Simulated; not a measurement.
Question: InAgTe$_{2}$ (chalcopyrite, I-42d) is relaxed with plane-wave PAW r²SCAN. What lattice parameters of the conventional cell result?

Answer: a = 6.520 Å, c = 12.835 Å.

Question: Give the free coordinates with the occupied sites.

Answer: In one choice of origin and axes:

```
atom  site  symmetry       x       y       z
----  ----  --------  ------  ------  ------
In      4b      -4..  0.0000  0.0000  0.5000
Te      8d       .2.  0.2469  0.2500  0.1250
Ag      4a      -4..  0.0000  0.0000  0.0000
```

Question: Is it a metal or does it have a gap at this level?

Answer: A gap of 0.55 eV, direct.

Measured, for comparison: gap (eV) 1.04 [direct or pseudo-direct at Γ; temperature not stated; as given in Arghya Ghosh, Subrata Jana, Dimple Rani et al., Physical review. B. (2024), arXiv:2401.16805] against 0.55 (no spin–orbit coupling); HSE06 0.95. The calculation is for a static lattice.

The cell was relaxed with r²SCAN under the symmetry of its start. The run is not spin-polarised. Spin–orbit coupling is left out wherever it is not named.

Potentials: the later of the program's two PAW sets.
